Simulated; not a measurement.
P:
```cif
data_P4
_chemical_formula_sum 'P4'
_space_group_name_H-M_alt 'P 1'
_space_group_IT_number 1
_cell_length_a 5.88462
_cell_length_b 5.88462
_cell_length_c 4.56589
_cell_angle_alpha 90.000
_cell_angle_beta 90.000
_cell_angle_gamma 147.326
loop_
_space_group_symop_operation_xyz
  'x, y, z'
loop_
_atom_site_label
_atom_site_type_symbol
_atom_site_fract_x
_atom_site_fract_y
_atom_site_fract_z
_atom_site_occupancy
P1 P 0.40610 0.59390 0.58655 1
P2 P 0.59390 0.40610 0.41345 1
P3 P 0.90610 0.09390 0.91345 1
P4 P 0.09390 0.90610 0.08655 1
```

Relaxed with PBE.

Q: Which orbitals make up the states near the band edges in PBE (plane waves, PAW)?

A: Top 1 eV of the valence band: P 3p 87 %, P 3s 10 %. Bottom 1 eV of the conduction band: P 3p 74 %, P 3s 16 %, outside the projected shells 11 %. Projections are on Löwdin-orthogonalised atomic valence shells; empty p or d shells of many metals are not among them.

Q: Tabulate the density of states.

A: States/eV per cell of 4 atoms, in 0.25 eV bins, energy from the valence-band maximum.

| E (eV) | total | P 3p | P 3s |
|---|---|---|---|
| -7.87 | 0.56 | 0.26 | 0.29 |
| -7.62 | 0.52 | 0.25 | 0.26 |
| -7.37 | 0.48 | 0.24 | 0.23 |
| -7.12 | 0.44 | 0.24 | 0.20 |
| -6.87 | 0.41 | 0.24 | 0.17 |
| -6.62 | 0.44 | 0.29 | 0.15 |
| -6.37 | 1.22 | 1.05 | 0.15 |
| -6.12 | 1.72 | 1.58 | 0.10 |
| -5.87 | 2.31 | 2.13 | 0.13 |
| -5.62 | 2.26 | 2.05 | 0.17 |
| -5.37 | 3.26 | 2.93 | 0.27 |
| -5.12 | 1.93 | 1.52 | 0.37 |
| -4.87 | 1.38 | 1.12 | 0.24 |
| -4.62 | 1.49 | 1.22 | 0.24 |
| -4.37 | 1.68 | 1.40 | 0.25 |
| -4.12 | 2.50 | 2.16 | 0.30 |
| -3.87 | 2.85 | 2.49 | 0.30 |
| -3.62 | 3.02 | 2.64 | 0.33 |
| -3.37 | 3.05 | 2.70 | 0.30 |
| -3.12 | 1.76 | 1.58 | 0.14 |
| -2.87 | 1.27 | 1.15 | 0.08 |
| -2.62 | 1.71 | 1.49 | 0.17 |
| -2.37 | 1.93 | 1.63 | 0.25 |
| -2.12 | 2.66 | 2.21 | 0.37 |
| -1.87 | 3.12 | 2.61 | 0.43 |
| -1.62 | 3.30 | 2.79 | 0.44 |
| -1.37 | 1.91 | 1.61 | 0.24 |
| -1.12 | 1.41 | 1.20 | 0.17 |
| -0.87 | 0.55 | 0.47 | 0.06 |
| -0.62 | 0.26 | 0.22 | 0.03 |
| -0.37 | 0.13 | 0.12 | 0.01 |
| -0.12 | 0.03 | 0.03 | 0.00 |
| 0.13 | 0.00 | 0.00 | 0.00 |
| 0.38 | 0.08 | 0.06 | 0.01 |
| 0.63 | 1.06 | 0.78 | 0.18 |
| 0.88 | 1.76 | 1.30 | 0.27 |
| 1.13 | 1.68 | 1.23 | 0.25 |
| 1.38 | 2.12 | 1.50 | 0.31 |
| 1.63 | 3.36 | 2.35 | 0.49 |
| 1.88 | 3.28 | 2.29 | 0.45 |
| 2.13 | 3.88 | 2.87 | 0.42 |
| 2.38 | 3.37 | 2.57 | 0.29 |
| 2.63 | 3.62 | 2.82 | 0.26 |
| 2.88 | 2.94 | 2.24 | 0.23 |
| 3.13 | 2.71 | 2.01 | 0.20 |
| 3.38 | 2.37 | 1.75 | 0.20 |
| 3.63 | 2.52 | 1.79 | 0.22 |
| 3.88 | 2.05 | 1.42 | 0.15 |
| 4.13 | 1.97 | 1.33 | 0.12 |
| 4.38 | 1.97 | 1.27 | 0.11 |
| 4.63 | 2.09 | 1.20 | 0.10 |
| 4.88 | 2.49 | 1.40 | 0.11 |

Space group Cmce (black phosphorus). The PBE relaxation kept the symmetry of its start. The volume lies 12 % above the measured one (temperature not stated; as given in S. Appalakondaiah, G. Vaitheeswaran, S. Lebègue et al., Physical Review B (2012), arXiv:1211.3512). A crystal of weakly bound layers computed without a dispersion correction: the cell and the soft elastic constants depend strongly on that.

Potentials: the later of the program's two PAW sets.
